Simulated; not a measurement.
## Computed properties of Ag

Ag:
```
Ag
1.0
    0.00000     2.00123     2.00123
    2.00123     0.00000     2.00123
    2.00123     2.00123     0.00000
Ag
1
Cartesian
  0.00000   0.00000   0.00000
```

Space group Fm-3m (No. 225), fcc (Cu type); conventional cell a = 4.0025 Å, b = 4.0025 Å, c = 4.0025 Å, α = 90.00°, β = 90.00°, γ = 90.00°.

Method: plane-wave PAW LDA. Structure relaxed to zero pressure with the same functional. Other levels are named where they apply.

**Cell and energy**

```yaml
volume_per_atom: 16.03 Å³
density: 11.17 g/cm³
```

**Electronic structure**

```yaml
electronic_character: metallic (no gap)
Density of states at the Fermi level: 0.26 states/eV per atom (mean over ±0.08 eV)
```

**Mechanics**

```yaml
Bulk modulus (Birch–Murnaghan fit): 1380 kbar
Pressure derivative B′: 5.7
Elastic constants (relaxed ions, GPa): C11 = 167, C12 = 125, C44 = 59.7
mechanical_stability: stable (all eigenvalues of C positive)
hill_bulk_and_shear_moduli: 139 and 39.4 GPa
Young's modulus: 108 GPa
Poisson's ratio: 0.37
debye_temperature_from_the_elastic_constants: 250 K
```

**Phonons**

```yaml
dynamical_stability_on_the_path: stable (no imaginary branch)
zero_point_energy: 22.6 meV/atom
Vibrational entropy at 300 K: 40.3 J/(K·mol of atoms)
```

Measured values beside these (the calculation is for a static lattice, so differences also hold thermal and zero-point effects unless the basis says static lattice):

| quantity | measured | LDA | basis and source |
|---|---|---|---|
| a (Å) | 4.062 | 4.002 | static lattice; 0 K; static lattice: zero-point anharmonic expansion removed; as given in Daniel Mejia-Rodriguez, S. B. Trickey, Physical review. B. (2018), arXiv:1807.09216 |
| B₀ (GPa) | 110 | 138 | static lattice; 0 K; corrected for temperature and zero-point phonon effects; as given in H. Levämäki, M. P. J. Punkkinen, K. Kokko et al., Physical Review B (2014), arXiv:1402.3671 |
| C11 (GPa) | 131 | 167 | 0 K or low temperature; 0 K; low-temperature values given for 0 K; zero-point effects included; as given in Changle Li, Song Lu, Levente Vitos, Scripta Materialia (2021), arXiv:2102.01972 |
| C12 (GPa) | 97.3 | 125 | 0 K or low temperature; 0 K; low-temperature values given for 0 K; zero-point effects included; as given in Changle Li, Song Lu, Levente Vitos, Scripta Materialia (2021), arXiv:2102.01972 |
| C44 (GPa) | 51.1 | 59.7 | 0 K or low temperature; 0 K; low-temperature values given for 0 K; zero-point effects included; as given in Changle Li, Song Lu, Levente Vitos, Scripta Materialia (2021), arXiv:2102.01972 |

The cell keeps a stress of up to 0.2 GPa. The cell was relaxed with LDA under the symmetry of its start. The run is not spin-polarised. As this level gives no gap, shear constants depend on the k-mesh and smearing (Fermi–Dirac, 0.1 eV here). As this level gives no gap, phonon frequencies hold no LO–TO term and depend on the k-mesh and smearing (Fermi–Dirac, 0.1 eV here). Spin–orbit coupling is left out wherever it is not named.

Potentials: the earlier of the program's two PAW sets. The files were generated under PBE; for other functionals the program regenerates the frozen cores, and for LDA and PBEsol the local potential too.
